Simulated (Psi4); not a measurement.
# SO2 (SMILES O=S=O): wB97M-V/aug-cc-pVDZ (sweep point 4)

Aim: the energy change on altering one bond length of SO2 at wB97M-V/aug-cc-pVDZ (sweep point 4), from 2 runs. The job is set up through a Python script.

Program for the calculation: Psi4 1.11.

**Experimental background.**

In its ground state SO$_2$ is a bent molecule with two equivalent, short S–O bonds of multiple-bond character, whose motions are a symmetric stretch $\nu_1$, a bend $\nu_2$ and an antisymmetric stretch $\nu_3$.

For the ground state, FTIR absorption of 1000 µL/L SO$_2$ in SF$_6$ at about atmospheric pressure has its characteristic peak at $1360$ cm$^{-1}$ [2]. The source calls this the symmetrical stretch [2], but the position is that of $\nu_3$; $\nu_1$ lies well below it. The monomer in its stable site in solid argon at 10 K has $\nu_3$ at $1355.0$ cm$^{-1}$ [3], and the small difference may come from the matrix.

Most of the values here are for the excited $\tilde{C}\,^1B_2$ state. Its 0–0 origin, from rotationally resolved UV spectra of earlier work, is $42573.450 \pm 0.004$ cm$^{-1}$ (uncertainties for this state are $2\sigma$) [1]. This origin includes the change in zero-point energy, which puts it roughly 700 cm$^{-1}$ below the difference between the potential minima. The same earlier work gives $\nu_2 = 377.483 \pm 0.004$ cm$^{-1}$, and a Coriolis-deperturbed fit based on earlier data gives $\nu_1 = 960.047 \pm 0.019$ cm$^{-1}$ [1].

IR-UV double resonance fluorescence in a supersonic jet places the $\nu_3$ fundamental at $212.576 \pm 0.006$ cm$^{-1}$ and the deperturbed levels $(0,0,3)$ and $(0,0,5)$ at $890.943 \pm 0.011$ and $1595.795 \pm 0.013$ cm$^{-1}$ [1]. The step from one to three quanta is thus 678 cm$^{-1}$, more than three times the fundamental, so no harmonic ladder describes this mode. Combination levels include $(0,1,1)$ at $582.196 \pm 0.010$ cm$^{-1}$, also deperturbed, and $(1,0,1)$ at $1261.311 \pm 0.007$ cm$^{-1}$ [1].

The effective rotational constants of the $\tilde{C}$ zero-point level, again from earlier work, are $A = 1.15050 \pm 0.00009$, $B = 0.34751 \pm 0.00005$ and $C = 0.26537 \pm 0.00004$ cm$^{-1}$ [1]. With one quantum of $\nu_3$ they become $1.1474 \pm 0.0016$, $0.3444 \pm 0.0005$ and $0.2614 \pm 0.0004$ cm$^{-1}$ [1].

In the absorption band between 190 and 220 nm, trace SO$_2$ in SF$_6$ has a peak at $205.79$ nm, located from the common zero of first-derivative spectra taken with an excimer lamp [4]. It is a single vibronic feature and not a vertical excitation energy.

Double ionisation of an effusive jet by $40.81$ eV photons, followed by electron and ion coincidences, yields O$_2^+$ + S$^+$ with an onset at about $35.3$ eV and peak intensity at about $36.2$ eV [5]. The channel arises from dication states in the region of $^3B_1$, $^1B_1$ and $^1B_2$, and its onset is well above the thermodynamic threshold for ground-state products [5].

Sources

[1] "Observation of b$_2$ symmetry vibrational levels of the SO$_2$ $\tilde{\mbox{C}}$ $^1$B$_2$ state: Vibrational level staggering, Coriolis interactions, and rotation-vibration constants" (2016, arXiv:1604.06817)
[2] "Electrochemical and Infrared Absorption Spectroscopy Detection of SF6 Decomposition Products" (2017, doi:10.3390/s17112627)
[3] "Structure and IR Spectroscopic Properties of HNCO Complexes with SO2 Isolated in Solid Argon" (2021, doi:10.3390/molecules26216441)
[4] "Application of Excimer Lamp in Quantitative Detection of SF6 Decomposition Component SO2" (2021, doi:10.3390/s21248165)
[5] "Abiotic molecular oxygen production -- ionic pathway from sulphur dioxide" (2021, arXiv:2108.12672)

This is context; the session makes no direct comparison.

**1. The system as given**

The species is SO2 (3 atoms), meant as a singlet with charge 0. SMILES: `O=S=O`. The coordinates come from a GFN2-xTB relaxation.

Bond lengths: O1–S2 1.434 Å, S2–O3 1.434 Å. Angles: O1–S2–O3 116.4°.

**2. The energy at wB97M-V/aug-cc-pVDZ (sweep point 4)**

File job.py:

```python
import psi4

psi4.set_memory(1600000000)
psi4.set_num_threads(1)
psi4.core.set_output_file('run.log', False)

m = psi4.geometry("""
0 1
O     -0.970250     0.629650    -0.459050
S      0.280030     0.371410     0.194090
O      0.690220    -1.001060     0.264960
symmetry c1
""")

psi4.set_options({
    'basis': 'aug-cc-pVDZ',
    'reference': 'rks',
    'puream': True,
    'scf_type': 'pk',
    'dft_radial_points': 99,
    'dft_spherical_points': 590,
})

energy_value = psi4.energy('wb97m-v')
print(f'wb97m-v energy: {energy_value:.10f} Eh')
```

On the command line:

```bash
python job.py
```

run.log:

```text
[...]
  Running in c1 symmetry.
[...]
  Nuclear repulsion =  108.356578885425023
[...]
  Multiplicity = 1
[...]
  Nalpha       = 16
  Nbeta        = 16
[...]
    Number of basis functions: 73
[...]
   @RKS iter   1:  -548.35587524056518    7.29625e-02   9.85599e-03 ADIIS/DIIS
[...]
   @RKS iter   9:  -548.56194827043373   -6.22128e-09   2.24438e-07 DIIS
[...]
    Orbital Energies [Eh]
    ---------------------
    Doubly Occupied:
       1A    -89.416622     2A    -19.414758     3A    -19.414729
       4A     -8.318773     5A     -6.227934     6A     -6.227624
       7A     -6.222170     8A     -1.295232     9A     -1.194114
      10A     -0.766799    11A     -0.616438    12A     -0.616297
      13A     -0.611737    14A     -0.476998    15A     -0.465457
      16A     -0.439837
[...]
  @RKS Final Energy:  -548.56194827043373
   => Energetics <=
    Nuclear Repulsion Energy =            108.3565788854250229
    One-Electron Energy =                -970.1147038064780190
    Two-Electron Energy =                 345.4239508129946898
    DFT Exchange-Correlation Energy =     -32.3603531043689259
    Empirical Dispersion Energy =           0.0000000000000000
    VV10 Nonlocal Energy =                  0.1325789419934446
    Total Energy =                       -548.5619482704337315
[...]
 Multipole Moments:
 ------------------------------------------------------------------------------------
     Multipole            Electronic (a.u.)      Nuclear  (a.u.)        Total (a.u.)
 ------------------------------------------------------------------------------------
 L = 1.  Multiply by 2.5417464519 to convert [e a0] to [Debye]
 Dipole X            :          0.5062264            0.0042658            0.5104921
 Dipole Y            :          0.5580179            0.0046990            0.5627169
 Dipole Z            :          0.0000000            0.0000000            0.0000000
 Magnitude           :                                                    0.7597713
[...]
```

On the terminal:

```text
wb97m-v energy: -548.5619482704 Eh
```

Wall time 30 s (1 thread of Intel Xeon Platinum 8375C at 2.90GHz (Ice Lake), shared host); peak memory 1.2 GiB.

**3. The distorted shape, same level**

File job.py:

```python
import psi4

psi4.set_memory(1600000000)
psi4.set_num_threads(1)
psi4.core.set_output_file('psi4.out', False)

mol = psi4.geometry("""
0 1
O     -1.298409     1.727651    -0.515747
S     -0.048129     1.469411     0.137393
O      0.690220    -1.001060     0.264960
units angstrom
symmetry c1
""")

psi4.set_options(dict(basis='aug-cc-pVDZ', puream=True, scf_type='pk', dft_radial_points=99, dft_spherical_points=590))

result = psi4.energy("wb97m-v", molecule=mol)
print(f'wb97m-v energy: {result:.10f} Eh')
for k, v in sorted(psi4.core.scalar_variables().items()):
    print(f'{k:45s} {v:18.10f}')
```

On the command line:

```bash
python job.py
```

psi4.out:

```text
[...]
  Running in c1 symmetry.
[...]
  Nuclear repulsion =   83.243426766693247
[...]
  Multiplicity = 1
[...]
  Nalpha       = 16
  Nbeta        = 16
[...]
    Number of basis functions: 73
[...]
   @RKS iter   1:  -547.42662821056842    8.71922e-02   1.54687e-02 ADIIS/DIIS
[...]
   @RKS iter  19:  -548.31407060727031   -2.29449e-07   8.37112e-07 DIIS
[...]
    Orbital Energies [Eh]
    ---------------------
    Doubly Occupied:
       1A    -89.410760     2A    -19.496306     3A    -19.401546
       4A     -8.319112     5A     -6.230669     6A     -6.227640
       7A     -6.218954     8A     -1.307603     9A     -0.993098
      10A     -0.839011    11A     -0.621570    12A     -0.615354
      13A     -0.615119    14A     -0.389053    15A     -0.387474
      16A     -0.379631
[...]
  @RKS Final Energy:  -548.31407060727031
   => Energetics <=
    Nuclear Repulsion Energy =             83.2434267666932470
    One-Electron Energy =                -920.0700536331661397
    Two-Electron Energy =                 320.5129216239795369
    DFT Exchange-Correlation Energy =     -32.1348612233973796
    Empirical Dispersion Energy =           0.0000000000000000
    VV10 Nonlocal Energy =                  0.1344958586204558
    Total Energy =                       -548.3140706072703097
[...]
 Multipole Moments:
 ------------------------------------------------------------------------------------
     Multipole            Electronic (a.u.)      Nuclear  (a.u.)        Total (a.u.)
 ------------------------------------------------------------------------------------
 L = 1.  Multiply by 2.5417464519 to convert [e a0] to [Debye]
 Dipole X            :         -0.0810337            0.0029426           -0.0780911
 Dipole Y            :          1.5579417            0.0093295            1.5672712
 Dipole Z            :          0.0000000           -0.0000000            0.0000000
 Magnitude           :                                                    1.5692155
[...]
```

On the terminal:

```text
wb97m-v energy: -548.3140706073 Eh
CURRENT ENERGY                                   -548.3140706073
CURRENT REFERENCE ENERGY                         -548.3140706073
DD SOLVATION ENERGY                                 0.0000000000
DFT FUNCTIONAL TOTAL ENERGY                      -548.3140706073
DFT TOTAL ENERGY                                 -548.3140706073
DFT VV10 ENERGY                                     0.1344958586
DFT XC ENERGY                                     -32.1348612234
GRID ELECTRONS ALPHA                               15.9999993062
GRID ELECTRONS BETA                                15.9999993062
GRID ELECTRONS TOTAL                               31.9999986125
NUCLEAR REPULSION ENERGY                           83.2434267667
ONE-ELECTRON ENERGY                              -920.0700536332
PCM POLARIZATION ENERGY                             0.0000000000
PE ENERGY                                           0.0000000000
SCF ITERATION ENERGY                             -548.3140706073
SCF ITERATIONS                                     19.0000000000
SCF TOTAL ENERGY                                 -548.3140706073
TWO-ELECTRON ENERGY                               320.5129216240
XC GRID RADIAL POINTS                              99.0000000000
XC GRID SPHERICAL POINTS                          590.0000000000
XC GRID TOTAL POINTS                           171851.0000000000
```

Wall time 49 s (1 thread of Intel Xeon Platinum 8375C at 2.90GHz (Ice Lake), shared host); peak memory 1.2 GiB.

**4. Outcome**

Level: wB97M-V/aug-cc-pVDZ (sweep point 4).

| quantity | value |
| --- | --- |
| first shape: total energy | -548.56195 Eh |
| first shape: dipole moment | 1.93 D |
| first shape: HOMO energy | -11.97 eV |
| first shape: LUMO energy | -1.26 eV |
| first shape: HOMO–LUMO gap | 10.70 eV |
| distorted shape: total energy | -548.31407 Eh |
| distorted shape: dipole moment | 3.99 D |
| distorted shape: HOMO energy | -10.33 eV |
| distorted shape: LUMO energy | -3.66 eV |
| distorted shape: HOMO–LUMO gap | 6.67 eV |
| energy change with the S2–O3 bond stretched from 1.434 to 2.582 Å | 6.745 eV |

**Reading.** With the S2–O3 bond stretched from 1.434 to 2.582 Å the energy rises by 6.75 eV (156 kcal/mol). The first shape isn't relaxed at this level, so the change isn't measured from a minimum. A restricted reference can't describe the breaking bond well at this length.
